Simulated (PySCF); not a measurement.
# CH2F2 (difluoromethane) at wB97M-V/aug-cc-pVDZ

Aim: the vertical electron affinity of CH2F2 (difluoromethane) at wB97M-V/aug-cc-pVDZ, from 2 runs. Input form: a Python script.

Program for the calculation: PySCF 2.14.0.

4 further runs of the same task are left out: 4 set aside as unsound or not needed. Runs told in other sessions of the task aren't counted.

**The experiment to reproduce.**

NIST CCCBDB quotes, for the gas: dipole moment 1.97 D.

How close the calculation comes is told below.

## 1. The molecule

The species is CH2F2 (5 atoms), meant as a singlet with charge 0. As SMILES, `FCF`. The coordinates come from a PBE0-D4/def2-TZVP relaxation.

Bond lengths: F1–C2 1.351 Å, C2–F3 1.351 Å, C2–H4 1.093 Å, C2–H5 1.094 Å. Angles: F1–C2–F3 108.6°, F1–C2–H4 108.8°, F1–C2–H5 108.8°, F3–C2–H4 108.8°, F3–C2–H5 108.8°, H4–C2–H5 113.0°.

## 2. The energy at wB97M-V/aug-cc-pVDZ

The input, calc.py:

```python
from pyscf import gto, dft

mol = gto.M(
    atom='''
F       -1.073300       0.191200       0.698300
C        0.010100      -0.016900      -0.082300
F        1.090500      -0.179200       0.713200
H       -0.142700      -0.932900      -0.659500
H        0.165300       0.864200      -0.711100
''',
    basis='aug-cc-pvdz',
    verbose=4,
    spin=0,
    max_memory=1860,
    charge=0,
)

mf = dft.RKS(mol)
mf.xc = 'wb97m-v'
mf.conv_tol = 1e-10
mf.grids.level = 5
mf.nlcgrids.level = 1
mf.kernel()
if not mf.converged:
    mf = mf.newton().run(mf.mo_coeff, mf.mo_occ)

energy = mf.e_tot
print('E = %.10f Eh' % energy)
```

Run with:

```
OMP_NUM_THREADS=1 python calc.py
```

Standard output:

```text
PySCF version 2.14.0

[INPUT] num. atoms = 5
[INPUT] num. electrons = 26
[INPUT] charge = 0
[INPUT] spin (= nelec alpha-beta = 2S) = 0
[INPUT] symmetry False subgroup None
[INPUT] Mole.unit = angstrom
[INPUT] Symbol           X                Y                Z      unit          X                Y                Z       unit  Magmom
[INPUT]  1 F     -1.073300000000   0.191200000000   0.698300000000 AA   -2.028243049496   0.361315635017   1.319595752784 Bohr   0.0
[INPUT]  2 C      0.010100000000  -0.016900000000  -0.082300000000 AA    0.019086233858  -0.031936371505  -0.155524460052 Bohr   0.0
[INPUT]  3 F      1.090500000000  -0.179200000000   0.713200000000 AA    2.060746338838  -0.338638921522   1.347752672040 Bohr   0.0
[INPUT]  4 H     -0.142700000000  -0.932900000000  -0.659500000000 AA   -0.269663917975  -1.762925501607  -1.246274379151 Bohr   0.0
[INPUT]  5 H      0.165300000000   0.864200000000  -0.711100000000 AA    0.312371728391   1.633101316849  -1.343784247178 Bohr   0.0

nuclear repulsion = 77.4682105673984
number of shells = 34
number of NR pGTOs = 127
number of NR cGTOs = 87
basis = aug-cc-pvdz
ecp = {}

******** <class 'pyscf.dft.rks.RKS'> ********
method = RKS
initial guess = minao
damping factor = 0
level_shift factor = 0
DIIS = <class 'pyscf.scf.diis.CDIIS'>
diis_start_cycle = 1
diis_space = 8
diis_damp = 0
SCF conv_tol = 1e-10
SCF conv_tol_grad = None
SCF max_cycles = 50
direct_scf = True
direct_scf_tol = 1e-13
XC library pyscf.dft.libxc version 7.0.0
    S. Lehtola, C. Steigemann, M. J.T. Oliveira, and M. A.L. Marques.,  SoftwareX 7, 1–5 (2018)
XC functionals = wb97m-v
radial grids:
    Treutler-Ahlrichs [JCP 102, 346 (1995); DOI:10.1063/1.469408] (M4) radial grids

becke partition: Becke, JCP 88, 2547 (1988); DOI:10.1063/1.454033
pruning grids: <function nwchem_prune>
grids dens level: 5
symmetrized grids: False
atomic radii adjust function: <function treutler_atomic_radii_adjust>
** Following is NLC and NLC Grids **
NLC functional = wb97m-v
radial grids:
    Treutler-Ahlrichs [JCP 102, 346 (1995); DOI:10.1063/1.469408] (M4) radial grids

becke partition: Becke, JCP 88, 2547 (1988); DOI:10.1063/1.454033
pruning grids: <function nwchem_prune>
grids dens level: 1
symmetrized grids: False
atomic radii adjust function: <function treutler_atomic_radii_adjust>
small_rho_cutoff = 0
Set gradient conv threshold to 1e-05
Initial guess from minao.
tot grids = 177816
tot grids = 20728
init E= -239.183509816259
  HOMO = -0.360217650789688  LUMO = 0.0158225361644844  gap/eV = 10.23257
cycle= 1 E= -238.864909635882  delta_E= 0.319  |g|= 0.655  |ddm|= 2.51
  HOMO = -0.439012049192141  LUMO = 0.007284999449376  gap/eV = 12.14436
cycle= 2 E= -238.868122638123  delta_E= -0.00321  |g|= 0.712  |ddm|= 0.771
  HOMO = -0.465505870119357  LUMO = 0.0150861027141858  gap/eV = 13.07757
cycle= 3 E= -238.947234239808  delta_E= -0.0791  |g|= 0.0415  |ddm|= 0.38
  HOMO = -0.454354044355791  LUMO = 0.0164598621844858  gap/eV = 12.81150
cycle= 4 E= -238.947537929601  delta_E= -0.000304  |g|= 0.0129  |ddm|= 0.0364
  HOMO = -0.456419845645482  LUMO = 0.0166970152315677  gap/eV = 12.87417
cycle= 5 E= -238.94757769908  delta_E= -3.98e-05  |g|= 0.00198  |ddm|= 0.0143
  HOMO = -0.456158204871993  LUMO = 0.0167054697204669  gap/eV = 12.86728
cycle= 6 E= -238.947579167692  delta_E= -1.47e-06  |g|= 0.000321  |ddm|= 0.00339
  HOMO = -0.456215281756752  LUMO = 0.0167003867806939  gap/eV = 12.86869
cycle= 7 E= -238.947579243305  delta_E= -7.56e-08  |g|= 5.4e-05  |ddm|= 0.00112
  HOMO = -0.45620811566211  LUMO = 0.0167016610297424  gap/eV = 12.86853
cycle= 8 E= -238.947579245517  delta_E= -2.21e-09  |g|= 7.97e-06  |ddm|= 0.000132
  HOMO = -0.45620847280137  LUMO = 0.0167015780124968  gap/eV = 12.86854
cycle= 9 E= -238.947579245556  delta_E= -3.81e-11  |g|= 3.11e-06  |ddm|= 2.2e-05
  HOMO = -0.456208414748962  LUMO = 0.0167016073863673  gap/eV = 12.86854
Extra cycle  E= -238.947579245557  delta_E= -1.31e-12  |g|= 3.36e-06  |ddm|= 4.66e-06
converged SCF energy = -238.947579245557
E = -238.9475792456 Eh
```

Wall time 22 s (1 thread of AMD EPYC 9R45 (Zen 5), shared host); peak memory 0.48 GiB.

## 3. The doublet anion

The input, run.py:

```python
from pyscf import gto, dft

system = gto.M(
    atom='''
F     -2.028243     0.361316     1.319596
C      0.019086    -0.031936    -0.155524
F      2.060746    -0.338639     1.347753
H     -0.269664    -1.762926    -1.246274
H      0.312372     1.633101    -1.343784
''',
    unit='bohr',
    max_memory=1860,
    basis='aug-cc-pvdz',
    verbose=3,
    spin=1,
    charge=-1,
)

calc0 = dft.UKS(system)
calc0.xc = 'wb97m-v'
calc0.conv_tol = 1e-10
calc0.grids.level = 5
calc0.nlcgrids.level = 1
calc0.kernel()
if not calc0.converged:
    calc0 = calc0.newton().run(calc0.mo_coeff, calc0.mo_occ)

e_final = calc0.e_tot
print('Final energy', e_final)
```

Run with:

```
OMP_NUM_THREADS=1 python run.py
```

Standard output:

```text
WARN: HOMO 0.0158225357711812 >= LUMO 0.0158225357711821

converged SCF energy = -238.912199178035  <S^2> = 0.75088447  2S+1 = 2.0008843
Final energy -238.91219917803477
```

Wall time 46 s (1 thread of AMD EPYC 9R45 (Zen 5), shared host); peak memory 0.49 GiB.

## 4. Summary of results

Level: wB97M-V/aug-cc-pVDZ.

```
                                         quantity          value
                      singlet CH2F2: total energy  -238.94758 Eh
                     singlet CH2F2: dipole moment         1.93 D
                       singlet CH2F2: HOMO energy      -12.41 eV
                       singlet CH2F2: LUMO energy        0.45 eV
                     singlet CH2F2: HOMO–LUMO gap       12.87 eV
                      doublet anion: total energy  -238.91220 Eh
doublet anion: HOMO energy (highest over α and β)        1.25 eV
 doublet anion: LUMO energy (lowest over α and β)        3.19 eV
                              doublet anion: ⟨S²⟩          0.751
vertical electron affinity (to the doublet anion)      -0.963 eV
```

The anion lies 0.96 eV (92.9 kJ/mol) above the neutral: the electron isn't bound at this level, and such a value depends on the basis. Mulliken charges (singlet CH2F2) run from -0.36 on F3 to +1.36 on C2; in a basis this large or diffuse they mean little. At wB97M-V/aug-cc-pVDZ: The measured dipole moment is 1.97 D (NIST CCCBDB); the computed value is 0.04 D (2.1 %) too low. The HOMO (doublet anion) lies at positive energy, 1.25 eV, from the functional's self-interaction, a short basis or an electron that isn't bound; only total energies against the neutral tell.
